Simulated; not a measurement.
# SiNH₂ (quartet): correlated methods under varied settings at distance Si1–N2 = 1.471 Å

Aim: run SiNH₂ (quartet) at one geometry under a spread of methods and options, and see what each costs and gives.

Program: an electronic-structure code, Gaussian basis. Level of theory: the settings change from run to run. These are calculated values, not measurements.

19 further runs of the same task are left out: 1 for a mislabelled method, 10 that didn't finish, 8 set aside as unsound or not needed.

## Step 1: The geometry

The geometry derives from a PBE0/def2-TZVP stationary point (not a proven minimum). One bond is set to the value named and the two fragments are kept rigid.

4 atoms, charge 0, spin multiplicity 4.

Atoms are counted from 1 here; the program's logs count them from 0.

Bond lengths: Si1–N2 1.471 Å, Si1–H3 1.470 Å, Si1–H4 1.470 Å. Angles: N2–Si1–H3 117.7°, N2–Si1–H4 117.7°, H3–Si1–H4 124.6°.

Geometry (Å):

```xyz
4

Si    0.00000    0.00000    0.43589
N     0.00000    0.00000   -1.03511
H     0.00000    1.30196    1.11920
H     0.00000   -1.30196    1.11920
```

## Step 2: MP2 on UHF/STO-3G

The input, in.yaml:

```yaml
crystal:
  periodic: [false, false, false]
  atoms:
    - {symbol: Si, position_ang: [0.000000, 0.000000, 0.435893]}
    - {symbol: N, position_ang: [0.000000, 0.000000, -1.035107]}
    - {symbol: H, position_ang: [0.000000, 1.301958, 1.119198]}
    - {symbol: H, position_ang: [0.000000, -1.301958, 1.119198]}
basis:
  gaussian: {orbitals: STO-3G}
magnetization: {spin_polarized: true, initial_magnetization: 3}
correlation: {method: mp2, electrons: outside_noble_gas}
```

Run with:

```console
$ dft run in.yaml --threads 1 --pin off --events-out ev --progress --plain --max-ram 2393MiB
```

The log of the run:

```text
Functional definition: HF
  name "HF"
  cite "Fock, Z. Phys. 61, 126 (1930) doi:10.1007/BF01340294"
  parent pbe
  exchange = exact_x
  correlation = 0
186 factors; integrals over basis functions are off by at most 3.3e-5 eV
mean field evaluation 1: about -9257.4633 eV, gradient 7.8e0 eV
mean field evaluation 2: about -9257.4823 eV, gradient 7.8e0 eV
mean field evaluation 4: about -9258.3162 eV, gradient 9.3e-1 eV
mean field evaluation 8: about -9258.3402 eV, gradient 6.2e-3 eV
mean field evaluation 16: about -9257.6774 eV, gradient 2.7e-4 eV
mean field evaluation 32: about -9258.3382 eV, gradient 2.9e-1 eV
mean field -9258.34021610 eV, -340.2377274132 hartree, gradient 1.9e-6 eV, S^2 3.763916; 6 other end points of the search recorded, 0 dependent functions left out
6 core orbitals not correlated: weight in the atoms' cores, before any rotation towards them, 0.999 or more for the frozen orbitals, at most 0.000 for the correlated occupied ones
reference -9258.34021610 eV, -340.2377274132 hartree; 7, 4 occupied and 3, 6 virtual orbitals, 186 factors
second order -0.98078141 eV of doubles, -0.00000000 eV of singles
Total energy: -9259.32099750 eV, -340.2737704650 hartree
```

It took 0.12 s on 1 thread of Intel Xeon 6975P-C, shared host.

From the report: ⟨S²⟩ of the determinant 3.764 (pure quartet: 3.75).

## Step 3: NEVPT2(5,4)/6-31G*

Edit in.yaml of step 2 so:

```diff
@@ -8,4 +8,4 @@
 basis:
-  gaussian: {orbitals: STO-3G}
-magnetization: {spin_polarized: true, initial_magnetization: 3}
-correlation: {method: mp2, electrons: outside_noble_gas}
+  gaussian: {orbitals: "6-31G*"}
+magnetization: {spin_polarized: false, initial_magnetization: 3}
+correlation: {method: sc_nevpt2, electrons: valence, active_space: {window: {electrons: 5, orbitals: 4}}}
```

Same command.

The log of the run:

```text
Functional definition: HF
  name "HF"
  cite "Fock, Z. Phys. 61, 126 (1930) doi:10.1007/BF01340294"
  parent pbe
  exchange = exact_x
  correlation = 0
366 factors; integrals over basis functions are off by at most 8.9e-4 eV
mean field evaluation 1: about -9364.6904 eV, gradient 1.7e1 eV
mean field evaluation 2: about -9364.7329 eV, gradient 1.7e1 eV
mean field evaluation 4: about -9367.6379 eV, gradient 3.7e0 eV
mean field evaluation 8: about -9367.8384 eV, gradient 6.8e-1 eV
mean field evaluation 16: about -9367.9024 eV, gradient 9.7e-1 eV
mean field evaluation 32: about -9366.5552 eV, gradient 1.2e1 eV
mean field evaluation 64: about -9365.8717 eV, gradient 1.3e1 eV
mean field -9368.57253033 eV, -344.2886902432 hartree, gradient 8.7e-7 eV, S^2 3.750000; 10 other end points of the search recorded, 0 dependent functions left out
reference -9368.57253033 eV, -344.2886902432 hartree; 13, 10 occupied and 25, 28 virtual orbitals, 366 factors
state -9368.57253033 eV, -344.2886902432 hartree
state -9368.57253033 eV, -344.2886902432 hartree; corrected -9373.09379254 eV, -344.4548435646 hartree
WARN: 1 active orbitals are nearly empty or full. The corrections depend on them more than the energy does, and are more stable in an active space without them
Total energy: -9373.09379254 eV, -344.4548435646 hartree
```

Wall time 0.93 s (1 thread of Intel Xeon 6975P-C, shared host).

From the report: 1 determinant; active occupations 2.00, 1.00, 1.00, 1.00. The report marks this result as in doubt.

## Step 4: CCSD on UHF/STO-3G

The input, in.yaml:

```yaml
crystal:
  periodic: [false, false, false]
  atoms:
    - {symbol: Si, position_ang: [0.000000, 0.000000, 0.435893]}
    - {symbol: N, position_ang: [0.000000, 0.000000, -1.035107]}
    - {symbol: H, position_ang: [0.000000, 1.301958, 1.119198]}
    - {symbol: H, position_ang: [0.000000, -1.301958, 1.119198]}
basis:
  gaussian: {orbitals: STO-3G}
magnetization: {spin_polarized: true, initial_magnetization: 3}
correlation: {method: ccsd, electrons: outside_noble_gas}
```

Launched as before.

The log of the run:

```text
Functional definition: HF
  name "HF"
  cite "Fock, Z. Phys. 61, 126 (1930) doi:10.1007/BF01340294"
  parent pbe
  exchange = exact_x
  correlation = 0
186 factors; integrals over basis functions are off by at most 3.3e-5 eV
mean field evaluation 1: about -9257.4633 eV, gradient 7.8e0 eV
mean field evaluation 2: about -9257.4823 eV, gradient 7.8e0 eV
mean field evaluation 4: about -9258.3162 eV, gradient 9.3e-1 eV
mean field evaluation 8: about -9258.3402 eV, gradient 6.2e-3 eV
mean field evaluation 16: about -9258.3154 eV, gradient 5.0e-1 eV
mean field evaluation 32: about -9257.9410 eV, gradient 2.4e0 eV
mean field evaluation 64: about -9256.7404 eV, gradient 3.3e-2 eV
mean field evaluation 96: about -9256.7401 eV, gradient 4.6e-2 eV
mean field -9258.34021610 eV, -340.2377274132 hartree, gradient 1.9e-6 eV, S^2 3.763916; 7 other end points of the search recorded, 0 dependent functions left out
determinant -9258.34021610 eV, -340.2377274132 hartree, with singles and doubles -9259.91732884 eV, -340.2956852376 hartree
determinant -9257.67546099 eV, -340.2132981136 hartree, with singles and doubles -9259.33790209 eV, -340.2743916972 hartree
determinant -9256.73900908 eV, -340.1788841405 hartree, with singles and doubles -9258.22330130 eV, -340.2334308738 hartree
6 core orbitals not correlated: weight in the atoms' cores, before any rotation towards them, 0.999 or more for the frozen orbitals, at most 0.000 for the correlated occupied ones
reference -9258.34021610 eV, -340.2377274132 hartree; 7, 4 occupied and 3, 6 virtual orbitals, 186 factors
second order -0.98078141 eV of doubles, -0.00000000 eV of singles
cycle   1  -1.57684497 eV  change    2.7e-4 eV  update   5.9e-4
cycle   2  -1.57662641 eV  change    2.2e-4 eV  update   4.1e-4
cycle   3  -1.57666441 eV  change   -3.8e-5 eV  update   1.5e-4
cycle   4  -1.57683205 eV  change   -1.7e-4 eV  update   6.9e-5
cycle   5  -1.57689912 eV  change   -6.7e-5 eV  update   1.9e-5
cycle   6  -1.57691852 eV  change   -1.9e-5 eV  update   5.1e-6
cycle   7  -1.57692154 eV  change   -3.0e-6 eV  update   2.0e-6
Total energy: -9259.91713764 eV, -340.2956782111 hartree
```

Run time: 0.24 s. Hardware: 1 thread of Intel Xeon 6975P-C, shared host.

From the report: ⟨S²⟩ of the determinant 3.764 (pure quartet: 3.75); correlation -1.5769 eV; T1 0.009; largest double amplitude 0.07.

## Step 5: CCSD on ROHF/cc-pVDZ

Edit in.yaml of step 4 so:

```diff
@@ -8,4 +8,6 @@
 basis:
-  gaussian: {orbitals: STO-3G}
-magnetization: {spin_polarized: true, initial_magnetization: 3}
-correlation: {method: ccsd, electrons: outside_noble_gas}
+  gaussian: {orbitals: cc-pVDZ}
+magnetization: {spin_polarized: false, initial_magnetization: 3}
+hamiltonian: {pseudopotentials: {relativity: scalar}}
+correlation: {method: ccsd, electrons: all, diis_vectors: 1}
+scf: {omitted_lower_state_checks: [cluster_reference]}
```

Same command.

The log of the run:

```text
Functional definition: HF
  name "HF"
  cite "Fock, Z. Phys. 61, 126 (1930) doi:10.1007/BF01340294"
  parent pbe
  exchange = exact_x
  correlation = 0
these checks for a lower state are left out or cut short: cluster_reference
405 factors; integrals over basis functions are off by at most 1.0e-3 eV
mean field evaluation 1: about -9380.9346 eV, gradient 1.6e1 eV
mean field evaluation 2: about -9380.9399 eV, gradient 1.6e1 eV
mean field evaluation 4: about -9383.5562 eV, gradient 3.5e0 eV
mean field evaluation 8: about -9383.7522 eV, gradient 1.5e-1 eV
mean field evaluation 16: about -9384.3830 eV, gradient 5.2e0 eV
mean field evaluation 32: about -9383.7525 eV, gradient 1.0e-6 eV
mean field evaluation 64: about -9384.1477 eV, gradient 9.4e0 eV
mean field -9384.48616573 eV, -344.8735055572 hartree, gradient 2.4e-6 eV, S^2 3.750000; 10 other end points of the search recorded, 0 dependent functions left out
reference -9384.48616573 eV, -344.8735055572 hartree; 13, 10 occupied and 29, 32 virtual orbitals, 405 factors
second order -5.14479902 eV of doubles, -0.14660886 eV of singles
cycle   1  -5.99877765 eV  change   -7.1e-1 eV  update   6.2e-2
cycle   2  -6.24279601 eV  change   -2.4e-1 eV  update   2.3e-2
cycle   3  -6.26152243 eV  change   -1.9e-2 eV  update   1.1e-2
cycle   4  -6.26909389 eV  change   -7.6e-3 eV  update   5.4e-3
cycle   5  -6.26877662 eV  change    3.2e-4 eV  update   3.2e-3
cycle   6  -6.26885966 eV  change   -8.3e-5 eV  update   1.0e-3
cycle   7  -6.26814780 eV  change    7.1e-4 eV  update   6.5e-4
cycle   8  -6.26811216 eV  change    3.6e-5 eV  update   3.4e-4
cycle   9  -6.26805615 eV  change    5.6e-5 eV  update   2.0e-4
cycle  10  -6.26818311 eV  change   -1.3e-4 eV  update   8.0e-5
cycle  11  -6.26820873 eV  change   -2.6e-5 eV  update   5.3e-5
cycle  12  -6.26825603 eV  change   -4.7e-5 eV  update   3.0e-5
cycle  13  -6.26827115 eV  change   -1.5e-5 eV  update   1.9e-5
cycle  14  -6.26828237 eV  change   -1.1e-5 eV  update   8.2e-6
Total energy: -9390.75444810 eV, -345.1038606857 hartree
Relativity: scalar
Checks for a lower state left out: cluster_reference
```

Run time: 1 s. Hardware: 1 thread of Intel Xeon 6975P-C, shared host.

From the report: correlation -6.2683 eV; T1 0.016; largest double amplitude 0.05.

## Step 6: NEVPT2(5,7)/STO-3G

The input, in.yaml:

```yaml
crystal:
  periodic: [false, false, false]
  atoms:
    - {symbol: Si, position_ang: [0.000000, 0.000000, 0.435893]}
    - {symbol: N, position_ang: [0.000000, 0.000000, -1.035107]}
    - {symbol: H, position_ang: [0.000000, 1.301958, 1.119198]}
    - {symbol: H, position_ang: [0.000000, -1.301958, 1.119198]}
basis:
  gaussian: {orbitals: STO-3G}
magnetization: {spin_polarized: false, initial_magnetization: 3}
correlation: {method: sc_nevpt2, electrons: outside_noble_gas, active_space: {window: {electrons: 5, orbitals: 7}, states: [{multiplicity: 4, weights: [0.5, 1, 1, 0.5]}, {multiplicity: 6, weights: [1]}]}}
scf: {lower_state_search: off}
```

The command is unchanged.

The log of the run:

```text
Functional definition: HF
  name "HF"
  cite "Fock, Z. Phys. 61, 126 (1930) doi:10.1007/BF01340294"
  parent pbe
  exchange = exact_x
  correlation = 0
these checks for a lower state are left out or cut short: stability, starts, cluster_reference, orbital_swaps, neighbouring_geometries, increment
267 factors; integrals over basis functions are off by at most 2.5e-8 eV
mean field evaluation 1: about -9257.0610 eV, gradient 9.9e0 eV
mean field evaluation 2: about -9257.0799 eV, gradient 9.9e0 eV
mean field evaluation 4: about -9258.2235 eV, gradient 5.3e-1 eV
mean field evaluation 8: about -9258.2252 eV, gradient 1.8e-6 eV
mean field -9258.22520998 eV, -340.2335010165 hartree, gradient 1.8e-6 eV, S^2 3.750000; 0 other end points of the search recorded, 0 dependent functions left out
reference -9258.22520998 eV, -340.2335010165 hartree; 13, 10 occupied and 3, 6 virtual orbitals, 267 factors
state -9258.31468856 eV, -340.2367892935 hartree
state -9257.73171956 eV, -340.2153655779 hartree
state -9256.66624848 eV, -340.1762102380 hartree
state -9253.24618122 eV, -340.0505250843 hartree
state -9258.31468856 eV, -340.2367892935 hartree; corrected -9259.22658335 eV, -340.2703008087 hartree
state -9257.73171956 eV, -340.2153655779 hartree; corrected -9258.69678578 eV, -340.2508311075 hartree
state -9256.66624848 eV, -340.1762102380 hartree; corrected -9257.54308488 eV, -340.2084333813 hartree
state -9253.24618122 eV, -340.0505250843 hartree; corrected -9254.52913090 eV, -340.0976726155 hartree
state -9248.41066184 eV, -339.8728230248 hartree
state -9248.41066184 eV, -339.8728230248 hartree; corrected -9249.40890683 eV, -339.9095078515 hartree
Total energy: -9255.63165865 eV, -340.1381897631 hartree
Checks for a lower state left out: stability, starts, cluster_reference, orbital_swaps, neighbouring_geometries, increment
```

Run time: 0.24 s. Hardware: 1 thread of Intel Xeon 6975P-C, shared host.

From the report: 62 determinants; active occupations (of the averaged states) 1.37, 1.25, 1.12, 0.88, 0.37, 0.01, 0.00.

## Step 7: HF/def2-mTZVP

The input, in.yaml:

```yaml
crystal:
  periodic: [false, false, false]
  atoms:
    - {symbol: Si, position_ang: [0.000000, 0.000000, 0.435893]}
    - {symbol: N, position_ang: [0.000000, 0.000000, -1.035107]}
    - {symbol: H, position_ang: [0.000000, 1.301958, 1.119198]}
    - {symbol: H, position_ang: [0.000000, -1.301958, 1.119198]}
basis:
  gaussian: {orbitals: def2-mTZVP}
magnetization: {spin_polarized: false, initial_magnetization: 3}
hamiltonian: {xc: hf}
output: {orbitals: {seedname: orbitals}}
```

Launched as before.

The log of the run:

```text
Functional definition: HF
  name "HF"
  cite "Fock, Z. Phys. 61, 126 (1930) doi:10.1007/BF01340294"
  parent pbe
  exchange = exact_x
  correlation = 0
410 factors; integrals over basis functions are off by at most 8.8e-4 eV
mean field evaluation 1: about -9365.4158 eV, gradient 1.9e1 eV
mean field evaluation 2: about -9365.4179 eV, gradient 1.9e1 eV
mean field evaluation 4: about -9368.6770 eV, gradient 4.1e0 eV
mean field evaluation 8: about -9368.9313 eV, gradient 7.5e-1 eV
mean field evaluation 16: about -9368.9943 eV, gradient 9.9e-1 eV
mean field evaluation 32: about -9369.4065 eV, gradient 8.7e-1 eV
mean field evaluation 64: about -9368.3609 eV, gradient 1.6e-1 eV
mean field evaluation 96: about -9368.9398 eV, gradient 1.9e-1 eV
mean field -9369.64199540 eV, -344.3279923596 hartree, gradient 1.8e-5 eV, S^2 3.750000; 4 other end points of the search recorded, 0 dependent functions left out
reference -9369.64199540 eV, -344.3279923596 hartree; 13, 10 occupied and 34, 37 virtual orbitals, 410 factors
Total energy: -9369.64199540 eV, -344.3279923596 hartree
```

Run time: 0.42 s. Hardware: 1 thread of Intel Xeon 6975P-C, shared host.

## Step 8: CCSD(T) on ROHF/cc-pVDZ

Edit in.yaml of step 7 so:

```diff
@@ -8,5 +8,5 @@
 basis:
-  gaussian: {orbitals: def2-mTZVP}
+  gaussian: {orbitals: cc-pVDZ}
 magnetization: {spin_polarized: false, initial_magnetization: 3}
-hamiltonian: {xc: hf}
-output: {orbitals: {seedname: orbitals}}
+correlation: {method: ccsd_t, electrons: valence}
+accuracy: high
```

The command is unchanged.

The log of the run:

```text
Functional definition: HF
  name "HF"
  cite "Fock, Z. Phys. 61, 126 (1930) doi:10.1007/BF01340294"
  parent pbe
  exchange = exact_x
  correlation = 0
904 factors; integrals over basis functions are off by at most 3.2e-9 eV
mean field evaluation 1: about -9365.4139 eV, gradient 1.6e1 eV
mean field evaluation 2: about -9365.4289 eV, gradient 1.6e1 eV
mean field evaluation 4: about -9368.0479 eV, gradient 3.5e0 eV
mean field evaluation 8: about -9368.2433 eV, gradient 1.5e-1 eV
mean field evaluation 16: about -9368.3014 eV, gradient 9.7e-1 eV
mean field evaluation 32: about -9368.2055 eV, gradient 1.5e0 eV
mean field evaluation 64: about -9368.2437 eV, gradient 7.6e-9 eV
mean field evaluation 96: about -9368.6264 eV, gradient 9.4e0 eV
mean field evaluation 128: about -9368.2437 eV, gradient 2.3e-4 eV
mean field evaluation 160: about -9360.2301 eV, gradient 4.2e0 eV
mean field evaluation 192: about -9367.6177 eV, gradient 2.2e-1 eV
mean field evaluation 224: about -9365.3385 eV, gradient 4.4e-2 eV
mean field evaluation 256: about -9365.2351 eV, gradient 1.0e-3 eV
mean field evaluation 288: about -9364.9432 eV, gradient 1.0e0 eV
mean field evaluation 320: about -9360.7080 eV, gradient 2.7e1 eV
mean field evaluation 352: about -9360.2695 eV, gradient 1.1e-1 eV
mean field evaluation 384: about -9365.6660 eV, gradient 4.1e-1 eV
mean field evaluation 416: about -9362.1091 eV, gradient 1.1e-1 eV
mean field evaluation 448: about -9361.7342 eV, gradient 3.3e-2 eV
mean field evaluation 480: about -9363.4605 eV, gradient 1.2e-3 eV
mean field evaluation 512: about -9360.4249 eV, gradient 8.5e-4 eV
mean field evaluation 544: about -9359.1238 eV, gradient 4.3e0 eV
mean field -9368.96441910 eV, -344.3030918896 hartree, gradient 1.3e-8 eV, S^2 3.750000; 12 other end points of the search recorded, 0 dependent functions left out
mean field evaluation 576: about -9368.5330 eV, gradient 9.4e-1 eV
mean field evaluation 608: about -9368.4839 eV, gradient 1.0e-1 eV
determinant -9368.96441910 eV, -344.3030918896 hartree, with singles and doubles -9374.99803074 eV, -344.5248230277 hartree
determinant -9368.24366245 eV, -344.2766045714 hartree, with singles and doubles -9374.42863864 eV, -344.5038982542 hartree
determinant -9367.61813842 eV, -344.2536169873 hartree, with singles and doubles -9373.60653891 eV, -344.4736866462 hartree
determinant -9365.75267540 eV, -344.1850624857 hartree, with singles and doubles -9372.12780914 eV, -344.4193443295 hartree
6 core orbitals not correlated: weight in the atoms' cores, before any rotation towards them, 1.000 or more for the frozen orbitals, at most 0.000 for the correlated occupied ones
reference -9368.96441910 eV, -344.3030918896 hartree; 7, 4 occupied and 29, 32 virtual orbitals, 904 factors
second order -4.89597027 eV of doubles, -0.14498037 eV of singles
cycle   1  -6.03370455 eV  change   -9.3e-5 eV  update   6.8e-4
cycle   2  -6.03398029 eV  change   -2.8e-4 eV  update   4.5e-4
cycle   3  -6.03391916 eV  change    6.1e-5 eV  update   1.7e-4
cycle   4  -6.03391229 eV  change    6.9e-6 eV  update   8.6e-5
cycle   5  -6.03401398 eV  change   -1.0e-4 eV  update   2.8e-5
cycle   6  -6.03406537 eV  change   -5.1e-5 eV  update   1.1e-5
cycle   7  -6.03406486 eV  change    5.1e-7 eV  update   3.7e-6
cycle   8  -6.03406230 eV  change    2.6e-6 eV  update   1.4e-6
cycle   9  -6.03406215 eV  change    1.6e-7 eV  update   6.5e-7
cycle  10  -6.03406259 eV  change   -4.4e-7 eV  update   3.2e-7
cycle  11  -6.03406263 eV  change   -4.2e-8 eV  update   1.4e-7
cycle  12  -6.03406252 eV  change    1.1e-7 eV  update   6.0e-8
cycle  13  -6.03406247 eV  change    5.8e-8 eV  update   2.9e-8
cycle  14  -6.03406247 eV  change   -5.7e-9 eV  update   1.8e-8
cycle  15  -6.03406238 eV  change    8.8e-8 eV  update   7.4e-8
cycle  16  -6.03406236 eV  change    2.3e-8 eV  update   2.9e-8
cycle  17  -6.03406236 eV  change   5.1e-10 eV  update   1.1e-8
cycle  18  -6.03406236 eV  change   -4.7e-9 eV  update   4.9e-9
cycle  19  -6.03406237 eV  change  -9.5e-10 eV  update   2.1e-9
cycle  20  -6.03406237 eV  change  -2.4e-10 eV  update  9.5e-10
perturbative correction -0.12188540 eV, -0.0044792059 hartree
Total energy: -9375.12036686 eV, -344.5293187974 hartree
```

It took 3.8 s on 1 thread of Intel Xeon 6975P-C, shared host.

From the report: correlation -6.1559 eV; T1 0.023; largest double amplitude 0.05.

(Part 1 of 2 ends here.)
